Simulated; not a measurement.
# AlS (doublet): correlated methods under varied settings at distance Al1–S2 = 1.832 Å

Aim: run AlS (doublet) at one geometry under a spread of methods and options, and see what each costs and gives.

Method: the settings change from run to run; program: unnamed code, Gaussian basis.

28 further runs of the same task are left out: 2 for a known fault of the program, 25 that didn't finish, 1 set aside as unsound or not needed.

## (1) What is computed

The geometry derives from a PBE0/def2-TZVP stationary point (not a proven minimum). One bond is set to the value named and the two fragments are kept rigid.

2 atoms, charge 0, spin multiplicity 2.

Atoms are counted from 1 here; the program's logs count them from 0.

Bond lengths: Al1–S2 1.832 Å.

## (2) CCSDT(Q) on ROHF/6-31G

Input file in.yaml:

```yaml
crystal:
  periodic: [false, false, false]
  atoms:
    - {symbol: Al, position_ang: [0.000000, 0.000000, 0.000000]}
    - {symbol: S, position_ang: [0.000000, 0.000000, 1.832000]}
basis:
  gaussian: {orbitals: 6-31G}
magnetization: {spin_polarized: false, initial_magnetization: 1}
correlation: {method: ccsdt_q, electrons: valence, diis_vectors: 2}
```

Command:

```
$ dft run in.yaml --threads 1 --pin off --events-out ev --progress --plain --max-ram 2393MiB
```

The program printed, shortened:

```text
Functional definition: HF
  name "HF"
  cite "Fock, Z. Phys. 61, 126 (1930) doi:10.1007/BF01340294"
  parent pbe
[...]
504 factors; integrals over basis functions are off by at most 6.4e-8 eV
[...]
mean field -17397.41095961 eV, -639.3430603770 hartree, gradient 7.4e-6 eV, S^2 0.750000; 5 other end points of the search recorded, 0 dependent functions left out
[...]
determinant -17397.41095961 eV, -639.3430603770 hartree, with singles and doubles -17399.87035223 eV, -639.4334413887 hartree
determinant -17395.96335617 eV, -639.2898619317 hartree, with singles and doubles -17398.00698652 eV, -639.3649639619 hartree
10 core orbitals not correlated: weight in the atoms' cores, before any rotation towards them, 1.000 or more for the frozen orbitals, at most 0.000 for the correlated occupied ones
reference -17397.41095961 eV, -639.3430603770 hartree; 5, 4 occupied and 11, 12 virtual orbitals, 504 factors
second order -2.12610657 eV of doubles, -0.03110571 eV of singles
cycle   1  -2.23258024 eV  change   -7.5e-2 eV  update   1.2e-1
[...]
cycle  25  -2.60174216 eV  change    3.2e-7 eV  update   9.3e-7
perturbative correction 0.00792802 eV, 0.0002913495 hartree
Total energy: -17400.00477375 eV, -639.4383812883 hartree
```

Run time: 3.2 s. Hardware: 1 thread of INTEL XEON PLATINUM 8581C at 2.10GHz, shared host.

From the report: correlation -2.5938 eV; T1 0.036; largest double amplitude 0.07.

## (3) CCSD on UHF/cc-pVTZ

Input file in.yaml:

```yaml
crystal:
  periodic: [false, false, false]
  atoms:
    - {symbol: Al, position_ang: [0.000000, 0.000000, 0.000000]}
    - {symbol: S, position_ang: [0.000000, 0.000000, 1.832000]}
basis:
  gaussian: {orbitals: cc-pVTZ}
magnetization: {spin_polarized: true, initial_magnetization: 1}
correlation: {method: ccsd, electrons: outside_noble_gas}
scf: {lower_state_search: off}
```

Launched as before.

The program printed, shortened:

```text
Functional definition: HF
  name "HF"
  cite "Fock, Z. Phys. 61, 126 (1930) doi:10.1007/BF01340294"
  parent pbe
[...]
418 factors; integrals over basis functions are off by at most 1.2e-3 eV
[...]
mean field -17400.54336131 eV, -639.4581740161 hartree, gradient 3.5e-6 eV, S^2 0.761511; 0 other end points of the search recorded, 0 dependent functions left out
10 core orbitals not correlated: weight in the atoms' cores, before any rotation towards them, 1.000 or more for the frozen orbitals, at most 0.000 for the correlated occupied ones
reference -17400.54336131 eV, -639.4581740161 hartree; 5, 4 occupied and 53, 54 virtual orbitals, 418 factors
second order -5.77641312 eV of doubles, -0.00000000 eV of singles
cycle   1  -6.04569412 eV  change   -2.7e-1 eV  update   7.2e-2
[...]
cycle  12  -6.26735754 eV  change    3.5e-6 eV  update   5.4e-6
Total energy: -17406.81071884 eV, -639.6884951574 hartree
Checks for a lower state left out: stability, starts, cluster_reference, orbital_swaps, neighbouring_geometries, increment
```

Wall time 1.1 s (1 thread of INTEL XEON PLATINUM 8581C at 2.10GHz, shared host).

From the report: ⟨S²⟩ of the determinant 0.762 (pure doublet: 0.75); correlation -6.2674 eV; T1 0.024; largest double amplitude 0.04.

## (4) CCSD(T) on UHF/6-31G

Input file in.yaml:

```yaml
crystal:
  periodic: [false, false, false]
  atoms:
    - {symbol: Al, position_ang: [0.000000, 0.000000, 0.000000]}
    - {symbol: S, position_ang: [0.000000, 0.000000, 1.832000]}
basis:
  gaussian: {orbitals: 6-31G}
magnetization: {spin_polarized: true, initial_magnetization: 1}
correlation: {method: ccsd_t, electrons: outside_noble_gas}
scf: {lower_state_search: full}
output: {forces: true}
```

Same command.

The program printed, shortened:

```text
Functional definition: HF
  name "HF"
  cite "Fock, Z. Phys. 61, 126 (1930) doi:10.1007/BF01340294"
  parent pbe
[...]
281 factors; integrals over basis functions are off by at most 1.0e-4 eV
[...]
mean field -17397.47762282 eV, -639.3455102046 hartree, gradient 5.7e-6 eV, S^2 0.772700; 7 other end points of the search recorded, 0 dependent functions left out
determinant -17397.47762282 eV, -639.3455102046 hartree, with singles and doubles -17399.87121459 eV, -639.4334730797 hartree
determinant -17395.97952527 eV, -639.2904561353 hartree, with singles and doubles -17398.00723223 eV, -639.3649729916 hartree
10 core orbitals not correlated: weight in the atoms' cores, before any rotation towards them, 1.000 or more for the frozen orbitals, at most 0.000 for the correlated occupied ones
reference -17397.47762282 eV, -639.3455102046 hartree; 5, 4 occupied and 11, 12 virtual orbitals, 281 factors
second order -2.10765735 eV of doubles, -0.00000000 eV of singles
cycle   1  -2.39421108 eV  change   -6.2e-4 eV  update   1.5e-3
[...]
cycle  10  -2.39537854 eV  change    1.8e-7 eV  update   6.0e-7
perturbative correction -0.11214173 eV, -0.0041211325 hartree
[...]
Total energy: -17399.98514308 eV, -639.4376598746 hartree
Atom 0 at     0.000000     0.000000     0.000000 Å, force     0.000000    -0.000000   -10.097239 eV/Å
Atom 1 at     0.000000     0.000000     1.832000 Å, force    -0.000000     0.000000    10.097239 eV/Å
Dipole moment:     0.000000     0.000000    -0.710731 e Å
```

Wall time 0.96 s (1 thread of INTEL XEON PLATINUM 8581C at 2.10GHz, shared host).

From the report: ⟨S²⟩ of the determinant 0.773 (pure doublet: 0.75); correlation -2.5075 eV; T1 0.033; largest double amplitude 0.06.

## (5) CCSDT on UHF/6-31G

Edit in.yaml of step 4 so:

```diff
@@ -8,4 +8,4 @@
 magnetization: {spin_polarized: true, initial_magnetization: 1}
-correlation: {method: ccsd_t, electrons: outside_noble_gas}
-scf: {lower_state_search: full}
+correlation: {method: ccsdt, electrons: outside_noble_gas, diis_vectors: 12}
+scf: {lower_state_search: off}
 output: {forces: true}
```

The command is unchanged.

The program printed, shortened:

```text
Functional definition: HF
  name "HF"
  cite "Fock, Z. Phys. 61, 126 (1930) doi:10.1007/BF01340294"
  parent pbe
[...]
504 factors; integrals over basis functions are off by at most 6.4e-8 eV
[...]
mean field -17397.47770573 eV, -639.3455132516 hartree, gradient 3.8e-6 eV, S^2 0.772702; 0 other end points of the search recorded, 0 dependent functions left out
10 core orbitals not correlated: weight in the atoms' cores, before any rotation towards them, 1.000 or more for the frozen orbitals, at most 0.000 for the correlated occupied ones
reference -17397.47770573 eV, -639.3455132516 hartree; 5, 4 occupied and 11, 12 virtual orbitals, 504 factors
second order -2.10766777 eV of doubles, -0.00000000 eV of singles
cycle   1  -2.18616048 eV  change   -7.8e-2 eV  update   1.1e-1
[...]
cycle  16  -2.53477703 eV  change    8.8e-8 eV  update   7.6e-7
[...]
Total energy: -17400.01248276 eV, -639.4386645894 hartree
Atom 0 at     0.000000     0.000000     0.000000 Å, force    -0.000000     0.000000   -10.125643 eV/Å
Atom 1 at     0.000000     0.000000     1.832000 Å, force    -0.000000    -0.000000    10.125643 eV/Å
Dipole moment:     0.000000     0.000000    -0.702885 e Å
Checks for a lower state left out: starts, cluster_reference, orbital_swaps, neighbouring_geometries, increment
```

Run time: 2.6 s. Hardware: 1 thread of INTEL XEON PLATINUM 8581C at 2.10GHz, shared host.

From the report: ⟨S²⟩ of the determinant 0.773 (pure doublet: 0.75); correlation -2.5348 eV; T1 0.029; largest double amplitude 0.07.

## (6) BCCD on UHF/cc-pVDZ

Input file in.yaml:

```yaml
crystal:
  periodic: [false, false, false]
  atoms:
    - {symbol: Al, position_ang: [0.000000, 0.000000, 0.000000]}
    - {symbol: S, position_ang: [0.000000, 0.000000, 1.832000]}
basis:
  gaussian: {orbitals: cc-pVDZ}
magnetization: {spin_polarized: true, initial_magnetization: 1}
correlation: {method: bccd, electrons: all}
scf: {lower_state_search: off}
output: {forces: true}
```

Launched as before.

The program printed, shortened:

```text
Functional definition: HF
  name "HF"
  cite "Fock, Z. Phys. 61, 126 (1930) doi:10.1007/BF01340294"
  parent pbe
[...]
374 factors; integrals over basis functions are off by at most 7.4e-4 eV
[...]
mean field -17399.81783991 eV, -639.4315115966 hartree, gradient 1.9e-6 eV, S^2 0.760930; 0 other end points of the search recorded, 0 dependent functions left out
reference -17399.81783991 eV, -639.4315115966 hartree; 15, 14 occupied and 21, 22 virtual orbitals, 374 factors
second order -4.74856187 eV of doubles, -0.00000000 eV of singles
cycle   1  -4.98207479 eV  change   -2.3e-1 eV  update   7.7e-2
[...]
cycle  15  -5.15829882 eV  change    4.1e-7 eV  update   6.2e-7
[...]
Total energy: -17404.97613874 eV, -639.6210755820 hartree
Atom 0 at     0.000000     0.000000     0.000000 Å, force    -0.000000    -0.000000    -7.898056 eV/Å
Atom 1 at     0.000000     0.000000     1.832000 Å, force     0.000000    -0.000000     7.898056 eV/Å
Dipole moment:     0.000000     0.000000    -0.666046 e Å
Checks for a lower state left out: starts, cluster_reference, orbital_swaps, neighbouring_geometries, increment
```

It took 5.5 s on 1 thread of INTEL XEON PLATINUM 8581C at 2.10GHz, shared host.

From the report: ⟨S²⟩ of the determinant 0.761 (pure doublet: 0.75); correlation -5.1583 eV; largest double amplitude 0.05.

## (7) All runs side by side

Where basis and cores are those of an earlier FCI/6-31G run (-17400.0088 eV), and the state is the same kind, the miss against it is given.

```tsv
level	correlated	functions	energy (eV)	from FCI (meV)	time
CCSDT(Q) on ROHF/6-31G	valence	26	-17400.0048	4.0	3.2 s
CCSD on UHF/cc-pVTZ	outside noble gas	68	-17406.8107		1.1 s
CCSD(T) on UHF/6-31G	outside noble gas	26	-17399.9851	23.6	0.96 s
CCSDT on UHF/6-31G	outside noble gas	26	-17400.0125	-3.7	2.6 s
BCCD on UHF/cc-pVDZ	all	36	-17404.9761		5.5 s
```

## (8) What came out

| quantity | value |
| --- | --- |
| runs | 5 |
| quickest | CCSD(T) on UHF/6-31G, 0.96 s |
| slowest | BCCD on UHF/cc-pVDZ, 5.5 s |

Total energies in different bases, with other cores or another treatment of relativity can't be set against each other. BCCD on UHF/cc-pVDZ took 6 times as long as CCSD(T) on UHF/6-31G; the jobs differ in more than the method. Among the correlated runs with a miss given, it spans -4 to +24 meV.

Hardware for the timed runs behind this: one thread of Intel Xeon Platinum 8581C. The machines were shared with other jobs. The program was a development build.
